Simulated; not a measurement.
## Structure optimisation: ytterbium, fcc

These are results of an electronic-structure code, DFT, LDA (PW92), plane waves (420 eV) with PAW, scalar-relativistic, not measurements. (PAW data from PBE, frozen cores regenerated.)

k-point mesh 10×10×10, Fermi-Dirac smearing 0.05 eV, starting moments 1.00 μB. Cell and atoms relax.

Starting structure:

```xyz
1
Lattice="0.0000 2.7431 2.7431 2.7431 0.0000 2.7431 2.7431 2.7431 0.0000" Properties=species:S:1:pos:R:3 pbc="T T T"
Yb    0.0000    0.0000    0.0000
```

**Question.** What cell does the relaxation end in?

**Answer.** Fm-3m with a = 4.912 Å; 29.62 Å³ per atom against 41.28 at the start (-28.2 %).

**Question.** How much energy does the relaxation gain?

**Answer.** 207.7 meV per atom.

**Question.** Which magnetic state does it end in?

**Answer.** non-magnetic.

Timing: a run of the calculation behind this took 8.3 s of wall time on 4 threads (processor not recorded). The program was a development build.
